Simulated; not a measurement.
**MnNi: computed property card**

MnNi:
```yaml
crystal:
  lattice:
    - [3.68894, 0.00000, 0.00000]
    - [0.00000, 3.68894, 0.00000]
    - [0.00000, 0.00000, 3.48904]
  atoms:
    - { symbol: Mn, position: [0.00000, 0.00000, 0.00000] }
    - { symbol: Mn, position: [0.50000, 0.50000, 0.00000] }
    - { symbol: Ni, position: [0.50000, 0.00000, 0.50000] }
    - { symbol: Ni, position: [0.00000, 0.50000, 0.50000] }
```
The run is spin-polarised; directions of the spins, atom by atom: ↑ ↓ 0 0.

Space group P4/mmm (No. 123), L1₀ or tetragonal B2; conventional cell a = b = 2.6085 Å, c = 3.4890 Å, α = β = γ = 90.00°.

Method: r²SCAN in a plane-wave PAW code. Structure relaxed to zero pressure with the same functional. Other levels are named where they apply.

### Cell and energy

```yaml
volume_per_atom: 11.87 Å³
density: 7.95 g/cm³
Formation energy from the elements (no fitted shifts): -278 meV/atom
```

### Electronic structure

```yaml
electronic_character: metallic (no gap)
Density of states at the Fermi level: 0.10 states/eV per atom (mean over ±0.08 eV)
```

### Magnetism

```yaml
magnetic_order: antiferromagnetic
net_moment: 0.00 μB per atom
```

### Mechanics

```yaml
Bulk modulus (Birch–Murnaghan fit): 153 GPa
Pressure derivative B′: 4.7
```

### Charges

```yaml
bader_charges: Mn +0.52, Ni -0.52 e
```

Measured values beside these (the calculation is for a static lattice, so differences also hold thermal and zero-point effects unless the basis says static lattice):

```tsv
quantity	measured	r²SCAN	basis and source
ΔH_f (eV/atom)	-0.26	-0.28	room temperature; 298 K; phase assumed; as given in Amanda Wang, Ryan Kingsbury, Matthew McDermott et al., Scientific Reports (2021), doi:10.1038/s41598-021-94550-5
```

The cell was relaxed with r²SCAN under the symmetry of its start, as lowered by the spin order; whether a distortion lowers the energy is not shown. Spin order of the final state: antiferromagnetic, chosen from 5 collinear starts compared on coarse meshes (ties went to the first, and starts can fall back to one state), not a proven ground state. Other orbital occupations within this spin state were not tried. For itinerant 3d metals, meta-GGAs of the SCAN family and hybrids are commonly reported to give too large moments. Point labels and valley counts follow the cell and symmetry of the run, lower than the named group. Axis ratios of metals converge slowly with the k-mesh, so a and c are less sure than the volume. The references are the lowest solids computed at this level, not always the standard phases. The manganese reference at this level is a Cmcm phase, not α-Mn.

Potentials: the later of the program's two PAW sets.
